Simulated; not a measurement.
# SiNH (singlet): correlated methods under varied settings at distance Si1–H3 = 4.977 Å, part 2 of 3

Gaussian basis; the settings change from run to run. The steps go on from the part before.

### Step 7. MRCISD+Q(4,6)/6-31G

in.yaml reads:

```yaml
crystal:
  periodic: [false, false, false]
  atoms:
    - {symbol: Si, position_ang: [0.000000, 0.000000, -1.140022]}
    - {symbol: N, position_ang: [0.000000, 0.000000, -2.696957]}
    - {symbol: H, position_ang: [0.000000, 0.000000, 3.836978]}
basis:
  gaussian: {orbitals: 6-31G, point_charges: [{charge: -0.50, position_ang: [2.589, -0.842, -0.080]}]}
correlation: {method: fic_mrcisd_q, electrons: outside_noble_gas, active_space: {window: {electrons: 4, orbitals: 6}, states: [{multiplicity: 1, weights: [1, 1, 1]}, {multiplicity: 3, weights: [1]}], root: 0}}
accuracy: high
```

Run with:

```
dft run in.yaml --threads 1 --pin off --events-out ev --progress --plain --max-ram 2393MiB
```

The log of the run:

```text
Functional definition: HF
  name "HF"
  cite "Fock, Z. Phys. 61, 126 (1930) doi:10.1007/BF01340294"
  parent pbe
  exchange = exact_x
  correlation = 0
516 factors; integrals over basis functions are off by at most 3.4e-9 eV
mean field evaluation 1: about -9332.5061 eV, gradient 5.8e1 eV
mean field evaluation 2: about -9332.5101 eV, gradient 5.8e1 eV
mean field evaluation 4: about -9339.8749 eV, gradient 3.0e1 eV
mean field evaluation 8: about -9343.0885 eV, gradient 2.2e1 eV
mean field evaluation 16: about -9346.3977 eV, gradient 7.5e-1 eV
mean field evaluation 32: about -9345.3997 eV, gradient 1.1e1 eV
mean field evaluation 64: about -9346.3499 eV, gradient 2.6e0 eV
mean field evaluation 96: about -9339.8658 eV, gradient 3.0e1 eV
mean field -9346.53796806 eV, -343.4789350154 hartree, gradient 1.1e-8 eV, S^2 0.000000; 10 other end points of the search recorded, 0 dependent functions left out; unrestricted orbitals would lower it
reference -9346.53796806 eV, -343.4789350154 hartree; 11, 11 occupied and 13, 13 virtual orbitals, 516 factors
state -9353.72264670 eV, -343.7429670853 hartree
state -9353.46467847 eV, -343.7334869276 hartree
state -9348.96143111 eV, -343.5679956396 hartree
contracted CI cycle   1: correlation 0.00000000 eV, 0.0000000000 hartree, residual 1.26e1 eV
contracted CI cycle   2: correlation -2.59448255 eV, -0.0953454752 hartree, residual 2.60e0 eV
contracted CI cycle   3: correlation -2.76433983 eV, -0.1015876151 hartree, residual 9.70e-1 eV
contracted CI cycle   4: correlation -2.79222475 eV, -0.1026123671 hartree, residual 5.32e-1 eV
contracted CI cycle   5: correlation -2.80469612 eV, -0.1030706813 hartree, residual 4.57e-1 eV
contracted CI cycle   6: correlation -2.81525016 eV, -0.1034585351 hartree, residual 4.69e-1 eV
contracted CI cycle   7: correlation -2.82381784 eV, -0.1037733914 hartree, residual 2.82e-1 eV
contracted CI cycle   8: correlation -2.82614633 eV, -0.1038589619 hartree, residual 1.47e-1 eV
contracted CI cycle   9: correlation -2.82677293 eV, -0.1038819893 hartree, residual 7.52e-2 eV
contracted CI cycle  10: correlation -2.82692499 eV, -0.1038875771 hartree, residual 3.25e-2 eV
contracted CI cycle  11: correlation -2.82695311 eV, -0.1038886108 hartree, residual 1.36e-2 eV
contracted CI cycle  12: correlation -2.82695863 eV, -0.1038888134 hartree, residual 5.94e-3 eV
contracted CI cycle  13: correlation -2.82695964 eV, -0.1038888507 hartree, residual 2.81e-3 eV
contracted CI cycle  14: correlation -2.82695988 eV, -0.1038888594 hartree, residual 1.55e-3 eV
contracted CI cycle  15: correlation -2.82695994 eV, -0.1038888618 hartree, residual 8.35e-4 eV
contracted CI cycle  16: correlation -2.82695996 eV, -0.1038888624 hartree, residual 4.51e-4 eV
contracted CI cycle  17: correlation -2.82695997 eV, -0.1038888626 hartree, residual 2.64e-4 eV
contracted CI cycle  18: correlation -2.82695997 eV, -0.1038888627 hartree, residual 1.64e-4 eV
contracted CI cycle  19: correlation -2.82695997 eV, -0.1038888628 hartree, residual 1.01e-4 eV
contracted CI cycle  20: correlation -2.82695997 eV, -0.1038888628 hartree, residual 7.98e-5 eV
contracted CI cycle  21: correlation -2.82695997 eV, -0.1038888628 hartree, residual 6.07e-5 eV
contracted CI cycle  22: correlation -2.82695997 eV, -0.1038888628 hartree, residual 3.82e-5 eV
contracted CI cycle  23: correlation -2.82695997 eV, -0.1038888628 hartree, residual 1.97e-5 eV
contracted CI cycle  24: correlation -2.82695997 eV, -0.1038888628 hartree, residual 8.92e-6 eV
contracted CI cycle  25: correlation -2.82695997 eV, -0.1038888628 hartree, residual 4.47e-6 eV
contracted CI cycle  26: correlation -2.82695997 eV, -0.1038888628 hartree, residual 2.11e-6 eV
contracted CI cycle  27: correlation -2.82695997 eV, -0.1038888628 hartree, residual 9.21e-7 eV
contracted CI cycle  28: correlation -2.82695997 eV, -0.1038888628 hartree, residual 4.22e-7 eV
state -9353.72264670 eV, -343.7429670853 hartree; corrected -9356.91467099 eV, -343.8602718142 hartree
contracted CI cycle   1: correlation 0.00000000 eV, 0.0000000000 hartree, residual 1.27e1 eV
contracted CI cycle   2: correlation -2.62061048 eV, -0.0963056589 hartree, residual 2.75e0 eV
contracted CI cycle   3: correlation -2.79126766 eV, -0.1025771947 hartree, residual 9.47e-1 eV
contracted CI cycle   4: correlation -2.81142020 eV, -0.1033177869 hartree, residual 3.60e-1 eV
contracted CI cycle   5: correlation -2.81456718 eV, -0.1034334362 hartree, residual 1.35e-1 eV
contracted CI cycle   6: correlation -2.81501069 eV, -0.1034497346 hartree, residual 6.90e-2 eV
contracted CI cycle   7: correlation -2.81513546 eV, -0.1034543198 hartree, residual 3.35e-2 eV
contracted CI cycle   8: correlation -2.81516269 eV, -0.1034553205 hartree, residual 1.38e-2 eV
contracted CI cycle   9: correlation -2.81516694 eV, -0.1034554770 hartree, residual 5.36e-3 eV
contracted CI cycle  10: correlation -2.81516766 eV, -0.1034555034 hartree, residual 2.34e-3 eV
contracted CI cycle  11: correlation -2.81516780 eV, -0.1034555086 hartree, residual 1.03e-3 eV
contracted CI cycle  12: correlation -2.81516783 eV, -0.1034555097 hartree, residual 5.10e-4 eV
contracted CI cycle  13: correlation -2.81516784 eV, -0.1034555100 hartree, residual 2.60e-4 eV
contracted CI cycle  14: correlation -2.81516784 eV, -0.1034555101 hartree, residual 1.31e-4 eV
contracted CI cycle  15: correlation -2.81516784 eV, -0.1034555101 hartree, residual 6.88e-5 eV
contracted CI cycle  16: correlation -2.81516784 eV, -0.1034555101 hartree, residual 3.18e-5 eV
state -9353.46467847 eV, -343.7334869276 hartree; corrected -9356.46706892 eV, -343.8438227416 hartree
contracted CI cycle   1: correlation 0.00000000 eV, 0.0000000000 hartree, residual 1.21e1 eV
contracted CI cycle   2: correlation -2.42696542 eV, -0.0891893340 hartree, residual 2.41e0 eV
contracted CI cycle   3: correlation -2.60499835 eV, -0.0957319236 hartree, residual 1.06e0 eV
contracted CI cycle   4: correlation -2.73534865 eV, -0.1005222087 hartree, residual 2.35e0 eV
contracted CI cycle   5: correlation -2.52907991 eV, -0.0929419726 hartree, residual 1.49e0 eV
contracted CI cycle   6: correlation -2.59741807 eV, -0.0954533533 hartree, residual 7.63e-1 eV
contracted CI cycle   7: correlation -2.65434061 eV, -0.0975452183 hartree, residual 1.34e0 eV
contracted CI cycle   8: correlation -2.39553493 eV, -0.0880342850 hartree, residual 2.06e0 eV
contracted CI cycle   9: correlation -2.48491126 eV, -0.0913188044 hartree, residual 7.12e-1 eV
contracted CI cycle  10: correlation -2.51619986 eV, -0.0924686394 hartree, residual 7.83e-1 eV
contracted CI cycle  11: correlation -2.45924170 eV, -0.0903754656 hartree, residual 1.21e0 eV
contracted CI cycle  12: correlation -2.49157952 eV, -0.0915638586 hartree, residual 4.28e-1 eV
contracted CI cycle  13: correlation -2.49841699 eV, -0.0918151310 hartree, residual 2.79e-1 eV
contracted CI cycle  14: correlation -2.50201026 eV, -0.0919471811 hartree, residual 2.12e-1 eV
contracted CI cycle  15: correlation -2.50482803 eV, -0.0920507322 hartree, residual 2.25e-1 eV
contracted CI cycle  16: correlation -2.49519296 eV, -0.0916966498 hartree, residual 8.27e-1 eV
contracted CI cycle  17: correlation -2.50302182 eV, -0.0919843553 hartree, residual 1.60e-1 eV
contracted CI cycle  18: correlation -2.50394053 eV, -0.0920181172 hartree, residual 1.01e-1 eV
contracted CI cycle  19: correlation -2.50465948 eV, -0.0920445381 hartree, residual 1.31e-1 eV
contracted CI cycle  20: correlation -2.48920541 eV, -0.0914766116 hartree, residual 1.75e0 eV
contracted CI cycle  21: correlation -2.50327899 eV, -0.0919938059 hartree, residual 1.18e-1 eV
contracted CI cycle  22: correlation -2.50445659 eV, -0.0920370819 hartree, residual 1.74e-1 eV
contracted CI cycle  23: correlation -2.50166952 eV, -0.0919346591 hartree, residual 2.71e-1 eV
contracted CI cycle  24: correlation -2.50314587 eV, -0.0919889140 hartree, residual 8.51e-2 eV
contracted CI cycle  25: correlation -2.50340811 eV, -0.0919985511 hartree, residual 4.68e-2 eV
contracted CI cycle  26: correlation -2.50357221 eV, -0.0920045816 hartree, residual 6.23e-2 eV
contracted CI cycle  27: correlation -2.50325677 eV, -0.0919929896 hartree, residual 8.33e-2 eV
contracted CI cycle  28: correlation -2.50342372 eV, -0.0919991249 hartree, residual 3.12e-2 eV
contracted CI cycle  29: correlation -2.50346290 eV, -0.0920005648 hartree, residual 1.98e-2 eV
contracted CI cycle  30: correlation -2.50348397 eV, -0.0920013391 hartree, residual 1.63e-2 eV
contracted CI cycle  31: correlation -2.50337120 eV, -0.0919971948 hartree, residual 1.20e-1 eV
contracted CI cycle  32: correlation -2.50347182 eV, -0.0920008925 hartree, residual 1.24e-2 eV
contracted CI cycle  33: correlation -2.50347770 eV, -0.0920011086 hartree, residual 7.64e-3 eV
contracted CI cycle  34: correlation -2.50348096 eV, -0.0920012285 hartree, residual 7.67e-3 eV
contracted CI cycle  35: correlation -2.50351731 eV, -0.0920025643 hartree, residual 8.34e-2 eV
contracted CI cycle  36: correlation -2.50347763 eV, -0.0920011059 hartree, residual 8.02e-3 eV
contracted CI cycle  37: correlation -2.50348087 eV, -0.0920012249 hartree, residual 6.75e-3 eV
contracted CI cycle  38: correlation -2.50348666 eV, -0.0920014380 hartree, residual 1.49e-2 eV
contracted CI cycle  39: correlation -2.50347333 eV, -0.0920009479 hartree, residual 1.41e-2 eV
contracted CI cycle  40: correlation -2.50347828 eV, -0.0920011298 hartree, residual 5.66e-3 eV
contracted CI cycle  41: correlation -2.50348152 eV, -0.0920012490 hartree, residual 1.04e-2 eV
contracted CI cycle  42: correlation -2.50347634 eV, -0.0920010584 hartree, residual 7.91e-3 eV
contracted CI cycle  43: correlation -2.50347792 eV, -0.0920011168 hartree, residual 2.92e-3 eV
contracted CI cycle  44: correlation -2.50347824 eV, -0.0920011283 hartree, residual 1.63e-3 eV
contracted CI cycle  45: correlation -2.50347868 eV, -0.0920011445 hartree, residual 5.30e-3 eV
contracted CI cycle  46: correlation -2.50347809 eV, -0.0920011229 hartree, residual 2.11e-3 eV
contracted CI cycle  47: correlation -2.50347821 eV, -0.0920011272 hartree, residual 8.95e-4 eV
contracted CI cycle  48: correlation -2.50347824 eV, -0.0920011284 hartree, residual 5.49e-4 eV
contracted CI cycle  49: correlation -2.50347827 eV, -0.0920011295 hartree, residual 9.36e-4 eV
contracted CI cycle  50: correlation -2.50347822 eV, -0.0920011278 hartree, residual 8.30e-4 eV
contracted CI cycle  51: correlation -2.50347824 eV, -0.0920011284 hartree, residual 3.43e-4 eV
contracted CI cycle  52: correlation -2.50347825 eV, -0.0920011286 hartree, residual 2.82e-4 eV
contracted CI cycle  53: correlation -2.50347826 eV, -0.0920011290 hartree, residual 5.48e-4 eV
contracted CI cycle  54: correlation -2.50347824 eV, -0.0920011282 hartree, residual 6.43e-4 eV
contracted CI cycle  55: correlation -2.50347825 eV, -0.0920011287 hartree, residual 3.18e-4 eV
contracted CI cycle  56: correlation -2.50347825 eV, -0.0920011289 hartree, residual 4.16e-4 eV
contracted CI cycle  57: correlation -2.50347816 eV, -0.0920011255 hartree, residual 4.02e-3 eV
contracted CI cycle  58: correlation -2.50347824 eV, -0.0920011285 hartree, residual 3.13e-4 eV
contracted CI cycle  59: correlation -2.50347825 eV, -0.0920011286 hartree, residual 2.21e-4 eV
contracted CI cycle  60: correlation -2.50347699 eV, -0.0920010824 hartree, residual 9.65e-2 eV
contracted CI cycle  61: correlation -2.50347824 eV, -0.0920011285 hartree, residual 1.98e-4 eV
contracted CI cycle  62: correlation -2.50347824 eV, -0.0920011286 hartree, residual 8.87e-5 eV
contracted CI cycle  63: correlation -2.50347824 eV, -0.0920011286 hartree, residual 6.07e-5 eV
contracted CI cycle  64: correlation -2.50347824 eV, -0.0920011284 hartree, residual 1.36e-3 eV
contracted CI cycle  65: correlation -2.50347824 eV, -0.0920011286 hartree, residual 5.06e-5 eV
contracted CI cycle  66: correlation -2.50347824 eV, -0.0920011286 hartree, residual 2.69e-5 eV
contracted CI cycle  67: correlation -2.50347824 eV, -0.0920011286 hartree, residual 2.13e-5 eV
contracted CI cycle  68: correlation -2.50347824 eV, -0.0920011286 hartree, residual 9.81e-5 eV
contracted CI cycle  69: correlation -2.50347824 eV, -0.0920011286 hartree, residual 2.30e-5 eV
contracted CI cycle  70: correlation -2.50347824 eV, -0.0920011286 hartree, residual 1.29e-5 eV
contracted CI cycle  71: correlation -2.50347824 eV, -0.0920011286 hartree, residual 1.29e-5 eV
contracted CI cycle  72: correlation -2.50347824 eV, -0.0920011286 hartree, residual 4.74e-5 eV
contracted CI cycle  73: correlation -2.50347824 eV, -0.0920011286 hartree, residual 1.77e-5 eV
contracted CI cycle  74: correlation -2.50347824 eV, -0.0920011286 hartree, residual 1.18e-5 eV
contracted CI cycle  75: correlation -2.50347824 eV, -0.0920011286 hartree, residual 5.45e-5 eV
contracted CI cycle  76: correlation -2.50347824 eV, -0.0920011286 hartree, residual 1.71e-5 eV
contracted CI cycle  77: correlation -2.50347824 eV, -0.0920011286 hartree, residual 7.93e-6 eV
contracted CI cycle  78: correlation -2.50347824 eV, -0.0920011286 hartree, residual 1.14e-5 eV
contracted CI cycle  79: correlation -2.50347824 eV, -0.0920011286 hartree, residual 1.36e-5 eV
contracted CI cycle  80: correlation -2.50347824 eV, -0.0920011286 hartree, residual 4.65e-6 eV
contracted CI cycle  81: correlation -2.50347824 eV, -0.0920011286 hartree, residual 2.91e-6 eV
contracted CI cycle  82: correlation -2.50347824 eV, -0.0920011286 hartree, residual 3.27e-6 eV
contracted CI cycle  83: correlation -2.50347824 eV, -0.0920011286 hartree, residual 7.27e-6 eV
contracted CI cycle  84: correlation -2.50347824 eV, -0.0920011286 hartree, residual 1.96e-6 eV
contracted CI cycle  85: correlation -2.50347824 eV, -0.0920011286 hartree, residual 1.07e-6 eV
contracted CI cycle  86: correlation -2.50347824 eV, -0.0920011286 hartree, residual 9.19e-7 eV
contracted CI cycle  87: correlation -2.50347824 eV, -0.0920011286 hartree, residual 9.32e-6 eV
contracted CI cycle  88: correlation -2.50347824 eV, -0.0920011286 hartree, residual 7.38e-7 eV
contracted CI cycle  89: correlation -2.50347824 eV, -0.0920011286 hartree, residual 4.64e-7 eV
contracted CI cycle  90: correlation -2.50347824 eV, -0.0920011286 hartree, residual 7.27e-7 eV
contracted CI cycle  91: correlation -2.50347824 eV, -0.0920011286 hartree, residual 3.00e-6 eV
contracted CI cycle  92: correlation -2.50347824 eV, -0.0920011286 hartree, residual 5.84e-7 eV
contracted CI cycle  93: correlation -2.50347824 eV, -0.0920011286 hartree, residual 8.14e-7 eV
contracted CI cycle  94: correlation -2.50347824 eV, -0.0920011286 hartree, residual 3.16e-6 eV
contracted CI cycle  95: correlation -2.50347824 eV, -0.0920011286 hartree, residual 5.25e-7 eV
contracted CI cycle  96: correlation -2.50347824 eV, -0.0920011286 hartree, residual 3.49e-7 eV
contracted CI cycle  97: correlation -2.50347824 eV, -0.0920011286 hartree, residual 8.25e-7 eV
contracted CI cycle  98: correlation -2.50347824 eV, -0.0920011286 hartree, residual 4.75e-7 eV
contracted CI cycle  99: correlation -2.50347824 eV, -0.0920011286 hartree, residual 1.82e-7 eV
contracted CI cycle 100: correlation -2.50347824 eV, -0.0920011286 hartree, residual 9.89e-8 eV
contracted CI cycle 101: correlation -2.50347824 eV, -0.0920011286 hartree, residual 1.55e-7 eV
contracted CI cycle 102: correlation -2.50347824 eV, -0.0920011286 hartree, residual 1.32e-7 eV
contracted CI cycle 103: correlation -2.50347824 eV, -0.0920011286 hartree, residual 5.24e-8 eV
state -9348.96143111 eV, -343.5679956396 hartree; corrected -9351.91515656 eV, -343.6765430478 hartree
state -9353.72266893 eV, -343.7429679023 hartree
contracted CI cycle   1: correlation 0.00000000 eV, 0.0000000000 hartree, residual 1.26e1 eV
contracted CI cycle   2: correlation -2.59450375 eV, -0.0953462544 hartree, residual 2.60e0 eV
contracted CI cycle   3: correlation -2.76436281 eV, -0.1015884596 hartree, residual 9.70e-1 eV
contracted CI cycle   4: correlation -2.79224360 eV, -0.1026130597 hartree, residual 5.32e-1 eV
contracted CI cycle   5: correlation -2.80471037 eV, -0.1030712048 hartree, residual 4.57e-1 eV
contracted CI cycle   6: correlation -2.81526446 eV, -0.1034590605 hartree, residual 4.69e-1 eV
contracted CI cycle   7: correlation -2.82383597 eV, -0.1037740577 hartree, residual 2.82e-1 eV
contracted CI cycle   8: correlation -2.82616611 eV, -0.1038596888 hartree, residual 1.47e-1 eV
contracted CI cycle   9: correlation -2.82679320 eV, -0.1038827339 hartree, residual 7.52e-2 eV
contracted CI cycle  10: correlation -2.82694533 eV, -0.1038883247 hartree, residual 3.26e-2 eV
contracted CI cycle  11: correlation -2.82697349 eV, -0.1038893597 hartree, residual 1.37e-2 eV
contracted CI cycle  12: correlation -2.82697902 eV, -0.1038895627 hartree, residual 5.94e-3 eV
contracted CI cycle  13: correlation -2.82698003 eV, -0.1038896000 hartree, residual 2.80e-3 eV
contracted CI cycle  14: correlation -2.82698027 eV, -0.1038896087 hartree, residual 1.54e-3 eV
contracted CI cycle  15: correlation -2.82698033 eV, -0.1038896111 hartree, residual 8.08e-4 eV
contracted CI cycle  16: correlation -2.82698035 eV, -0.1038896117 hartree, residual 4.43e-4 eV
contracted CI cycle  17: correlation -2.82698036 eV, -0.1038896119 hartree, residual 2.61e-4 eV
contracted CI cycle  18: correlation -2.82698036 eV, -0.1038896120 hartree, residual 1.53e-4 eV
contracted CI cycle  19: correlation -2.82698036 eV, -0.1038896120 hartree, residual 9.23e-5 eV
contracted CI cycle  20: correlation -2.82698036 eV, -0.1038896120 hartree, residual 7.60e-5 eV
contracted CI cycle  21: correlation -2.82698036 eV, -0.1038896120 hartree, residual 5.93e-5 eV
contracted CI cycle  22: correlation -2.82698036 eV, -0.1038896120 hartree, residual 3.85e-5 eV
contracted CI cycle  23: correlation -2.82698036 eV, -0.1038896120 hartree, residual 1.93e-5 eV
contracted CI cycle  24: correlation -2.82698036 eV, -0.1038896120 hartree, residual 8.22e-6 eV
contracted CI cycle  25: correlation -2.82698036 eV, -0.1038896120 hartree, residual 3.70e-6 eV
contracted CI cycle  26: correlation -2.82698036 eV, -0.1038896120 hartree, residual 1.70e-6 eV
contracted CI cycle  27: correlation -2.82698036 eV, -0.1038896120 hartree, residual 7.46e-7 eV
contracted CI cycle  28: correlation -2.82698036 eV, -0.1038896120 hartree, residual 3.33e-7 eV
state -9353.72266893 eV, -343.7429679023 hartree; corrected -9356.91476796 eV, -343.8602753780 hartree
Total energy: -9356.91467099 eV, -343.8602718142 hartree
```

Wall time 4.5 s (1 thread of Arm Neoverse V1, shared host).

From the report: 225 determinants; active occupations (of the averaged states) 1.46, 1.18, 1.00, 0.29, 0.07, 0.00.

[end of part 2 of 3]
